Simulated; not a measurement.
FeSi in space group P2_13 (No. 198; Fe on 4a, Si on 4a), DFT-LDA with PAW potentials, all energies at zero smearing, with the estimated change up to a 700 eV cutoff added, with one set of potentials and settings (totals compare only within such a set). Cell of 8 atoms (4 Fe, 4 Si): -20120.025 eV.

```json
[
 {"element": "Fe", "reference phase": "Im-3m, 1 atoms in the cell, spin-polarised", "E (eV/atom)": "-4419.9432"},
 {"element": "Si", "reference phase": "Fd-3m, 2 atoms in the cell", "E (eV/atom)": "-608.6481"}
]
```

Formation energy per atom, worked out: (-20120.025 − 4×(-4419.9432) − 4×(-608.6481))/8 = -0.708 eV/atom (-68 kJ per mol of atoms), at 0 K, without zero-point energy or fitted corrections.

Measured, for comparison: ΔH_f (eV/atom) -0.40 [room temperature; 298 K; as given in Amanda Wang, Ryan Kingsbury, Matthew McDermott et al., Scientific Reports (2021), doi:10.1038/s41598-021-94550-5] against -0.71. The calculation is for a static lattice.

The cell was relaxed with LDA under the symmetry of its start. The run is not spin-polarised. The references are the lowest solids computed at this level, not always the standard phases.

Potentials: the later of the program's two PAW sets.
